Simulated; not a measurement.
**Hydrogen peroxide (H2O2): one species, many methods**

How much do the methods differ for hydrogen peroxide (H2O2)? The plan is to run it at one geometry with functionals of several rungs and with coupled cluster. The yardstick is the atomisation energy at the CCSD(T) limit.

Method: functionals in def2-TZVPP, the program's frozen cores in correlated methods; program: unnamed code, Gaussian basis.

The runs, in order: LDA (SPW92), PBE-D4, revPBE-D4, BLYP-D4, r2SCAN-D4, B97M-V, PBE0-D4, B3LYP-D4, r2SCANh-D4, r2SCAN0-D4, HSE06-D4, BHLYP-D4, CAM-B3LYP-D4, LC-ωPBE, ωB97X-V, ωB97M-V, B2PLYP, PBE-QIDH; CCSD(T)/def2-SVP; CCSD(T)/def2-TZVPP; CCSD(T)/def2-QZVPP; extrapolation to the limit; RPA on PBE.

**1. The geometry**

An earlier PBE0-D4 in a triple-zeta def2 set relaxation fixed the geometry.

SMILES `OO`, 4 atoms, charge 0, spin multiplicity 1.

Atoms are counted from 1 here; the program's logs count them from 0.

Bond lengths: O1–O2 1.426 Å, O1–H3 0.965 Å, O2–H4 0.965 Å. Angles: O2–O1–H3 101.1°, O1–O2–H4 101.1°.

**2. LDA**

This LDA is Slater exchange with PW92 correlation.

The input, in.yaml:

```yaml
crystal:
  periodic: [false, false, false]
  atoms:
    - {symbol: O, position_ang: [-0.486807, -0.581139, 0.030594]}
    - {symbol: O, position_ang: [0.048310, 0.728361, 0.206874]}
    - {symbol: H, position_ang: [0.186354, -1.117019, 0.467398]}
    - {symbol: H, position_ang: [0.252142, 0.969797, -0.704867]}
basis:
  gaussian: {orbitals: def2-TZVPP}
hamiltonian: {xc: lda}
output: {orbitals: {seedname: orbitals}}
```

Further steps of the session: PBE-D4 (GGA); revPBE-D4 (GGA); BLYP-D4 (GGA); r2SCAN-D4 (meta-GGA); B97M-V (meta-GGA); PBE0-D4 (hybrid); B3LYP-D4 (hybrid); r2SCANh-D4 (hybrid); r2SCAN0-D4 (hybrid); HSE06-D4 (hybrid); BHLYP-D4 (hybrid); CAM-B3LYP-D4 (range-separated); LC-ωPBE-D4 (range-separated); ωB97X-V (range-separated); ωB97M-V (range-separated); B2PLYP (double hybrid); PBE-QIDH (double hybrid); CCSD(T) in def2-SVP; CCSD(T) in def2-TZVPP; CCSD(T) in def2-QZVPP; RPA on PBE orbitals.

**Question.** What will the summary of the whole plan be? Wanted: atomisation energy, CCSD(T)/CBS; farthest beyond LDA; mean size of error, GGA; mean size of error, meta-GGA; mean size of error, hybrid; mean size of error, range-separated; mean size of error, double hybrid; gap, smallest and largest; T1 diagnostic.

**Answer**, as computed:

| quantity | value |
| --- | --- |
| atomisation energy, CCSD(T)/CBS | 1124.4 kJ/mol |
| functionals within 5.6 kJ/mol (0.5 %) | revPBE-D4, CAM-B3LYP-D4, ωB97X-V, ωB97M-V |
| farthest beyond LDA | BHLYP-D4 (-112.1 kJ/mol) |
| mean size of error, GGA | 28.2 kJ/mol |
| mean size of error, meta-GGA | 9.6 kJ/mol |
| mean size of error, hybrid | 43.9 kJ/mol |
| mean size of error, range-separated | 5.6 kJ/mol |
| mean size of error, double hybrid | 37.3 kJ/mol |
| gap, smallest and largest | 5.39 eV (LDA (SPW92)), 14.19 eV (LC-ωPBE) |
| T1 diagnostic | 0.0105 |
| triples share of the correlation energy | 3.4 % |

**Reading.** The LDA atomisation energy is off by 273.5 kJ/mol (24 %): it overbinds. PBE-D4 misses by +53.3 kJ/mol. Double hybrids carry the basis error of their MP2 part in triple zeta, and no dispersion term here, so their miss is partly the set-up's. Taken by rung, range-separated functionals do best (5.6 kJ/mol on average) and hybrid ones worst beyond LDA (43.9 kJ/mol). The mean of the hybrids holds BHLYP, with half exact exchange. The reference freezes the cores and leaves out relativity and excitations past (T), so misses under about 5.6 kJ/mol can't be ranked. Hartree-Fock recovers 50 % of the binding; the rest is correlation. CCSD(T) in def2-SVP is off by -115.7 kJ/mol, which most functionals beat. Orbital gaps span 5.4 to 14.2 eV; exact exchange widens them. Against the measured enthalpy of formation, CCSD(T)/CBS is off by +2.3 kJ/mol and PBE-D4 by -51.0 kJ/mol. Left out at every level are anharmonicity, which would lower the calculated values a little, and the spin-orbit lowering of the O atoms, which would raise them a little; core-valence correlation, missing in the reference, would lower it.

**Sources of the measured values.**

Hydrogen peroxide is a twisted chain in which a single O–O bond joins two hydroxyl groups turned out of a common plane. In the gas the O–O bond is 1.4518 ± 0.0006 Å long and the O–H bond 0.962 ± 0.001 Å, with an H–O–O angle of 100.0 ± 0.1° and a dihedral angle of 113.7 ± 0.2° [2]. These are equilibrium parameters, fitted to the rotational constants of HOOH, HOOD and DOOD after coupled-cluster corrections for vibration [2]. They can be compared directly with a computed minimum, though they are not wholly independent of theory.

The measured rotational constants describe the vibrating molecule. For the ground state of HOOH, A, B and C are 301730.35, 26168.41 and 25158.11 MHz, and for DOOD 165084.51, 23328.73 and 22018.50 MHz, all quoted from earlier work [2]. Vibrational averaging places them below the constants of the static equilibrium structure, so a calculation at the minimum should give larger ones.

The two hydroxyl groups can also tunnel through the trans barrier between mirror-image forms, which splits the ground state. In HOOD, studied by submillimetre and far-infrared spectroscopy in a flowing gas of mixed isotopologues at room temperature, the splitting is 173461.54 ± 0.02 MHz [2], or roughly 6 cm⁻¹. The fit includes interaction between the two sublevels and gives each its own constants: A, B and C are 212836.71, 24848.38 and 23397.99 MHz in the lower, and 212665.34, 24812.97 and 23447.92 MHz in the upper, with fit uncertainties below 0.1 MHz [2]. A static calculation has no such splitting; it appears only when the torsional motion is solved on the potential. It also depends strongly on isotope, and in HOOH is roughly twice as large.

The infrared bands belong to H₂O₂ in ices and are doubtful as frequencies of the free molecule. After electron-irradiated water ice had been warmed to 170 K and most of the water had sublimed, the residue showed the asymmetric bend at 1389 cm⁻¹, the symmetric bend at 1454 cm⁻¹ and their combination at 2848 cm⁻¹ [3]. In the crystalline water ice at 12 K the combination band lay at 2851 ± 2 cm⁻¹ and was about 45 cm⁻¹ wide [3]. Hydrogen bonding stiffens the bends, the asymmetric one most, and so puts them well above their gas-phase positions. H₂¹⁸O₂, formed at 10 K in an ice grown from acetylene, ¹⁸O₂ and hydrogen atoms, absorbed at 832 and 1384 cm⁻¹ in reflection–absorption spectra [1]; the lower band is probably the O–O stretch.

Sources

[1] "Formation of complex molecules in translucent clouds: Acetaldehyde, vinyl alcohol, ketene, and ethanol via nonenergetic processing of C2H2 ice" (2020, arXiv:2002.06971)
[2] "Accidental Interaction in the Torsional Spectrum of Singly Deuterated Hydrogen Peroxide HOOD" (2021, arXiv:2105.09186)
[3] "Formation of Hydrogen, Oxygen, and Hydrogen Peroxide in Electron Irradiated Crystalline Water Ice" (2005, arXiv:astro-ph/0511548)

From Active Thermochemical Tables 1.112, for the gas of H2O2 at 298.15 K: enthalpy of formation -135.442 ± 0.064 kJ/mol.

Time and hardware: 22 of the runs behind this (inputs of 4 atoms) needed 0.2 to 10 s of wall time each (median 0.8 s), on 2 threads (processor not recorded). Among them: CCSD(T)/def2-SVP single point, 0.2 s; revPBE-D4/def2-TZVPP single point, 0.45 s; PBE-D4/def2-TZVPP single point, 0.55 s; r2SCANh-D4/def2-TZVPP single point, 1 s; B97M-V/def2-TZVPP single point, 1.6 s; CCSD(T)/def2-QZVPP single point, 10 s. The times give a sense of scale, and aren't a controlled comparison. The program was a development build.
